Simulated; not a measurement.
A calculation on rutile PbO₂ returned lattice constant a 4.937 Å, lattice parameter c 3.391 Å, equilibrium volume per atom 13.78 Å³/atom, formation enthalpy -1.104 eV/atom.

For reference: lattice constant a 4.958 Å (measured, room temperature, no zero-point or thermal correction, sources range from 4.950 to 4.958; as tabulated in Hiroi (2015), arXiv:1503.02262); lattice parameter c 3.388 Å (measured, room temperature, no zero-point or thermal correction; as tabulated in Hiroi (2015), arXiv:1503.02262); formation enthalpy -0.948 eV/atom (measured, 298 K, not corrected to a static lattice; as tabulated in Friedrich et al. (2018), arXiv:1811.08952).

### Question
Which level of theory produced these numbers?
(A) PBE-D4
(B) PBEsol
(C) LDA
(D) PBE-D3(BJ)

### Answer
C, LDA

The others give: PBE-D4 5.022 Å, 3.442 Å, 14.47 Å³/atom, -0.900 eV/atom; PBE-D3(BJ) 5.028 Å, 3.443 Å, 14.51 Å³/atom, -0.861 eV/atom; PBEsol 4.998 Å, 3.412 Å, 14.21 Å³/atom, -0.874 eV/atom. In the PBE-D4 and PBE-D3(BJ) cells an interatomic distance lies near a switch of the dispersion term, which can move the relaxed cell.

Unless a cell is named, each level is at its own relaxed cell (LDA 13.78, PBE-D3(BJ) 14.51, PBE-D4 14.47, PBEsol 14.21 Å³/atom).

The program's density-functional and Hartree–Fock values are scalar-relativistic unless marked +SOC, with PAW data made under PBE.
